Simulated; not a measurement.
System: chalcopyrite AgGaSe₂. Method: PBE (plane waves, PAW).

Run with plane-wave cutoff 520 eV, 8×8×8 k mesh, Fermi–Dirac smearing 0.01 eV, no spin polarisation, scalar-relativistic PAW data made under PBE.

Properties against volume:

Shape and atoms are relaxed at each volume.

| V (Å³/atom) | P (GPa) | direct gap at Γ (eV) | c (Å) | a (Å) |
|---|---|---|---|---|
| 24.705 | 2.26 | 0.314 | 11.076 | 5.974 |
| 25.219 | 1.06 | 0.263 | 11.175 | 6.009 |
| 25.734 | -0.01 | 0.215 | 11.262 | 6.047 |
| 26.249 | -0.95 | 0.173 | 11.353 | 6.082 |
| 26.763 | -1.80 | 0.132 | 11.440 | 6.118 |

A straight line through the gaps at Γ against ln V gives a volume deformation potential dE_g(Γ)/d ln V of -2.3 eV: the gap at Γ widens under compression.

Measured, for comparison: band gap 1.83 eV (temperature not stated, no zero-point or thermal correction, direct or pseudo-direct at Γ; as tabulated in Ghosh et al. (2024), arXiv:2401.16805).

Note: the bulk modulus comes from volumes at which shape and atoms were relaxed.

Spin–orbit coupling is not included.
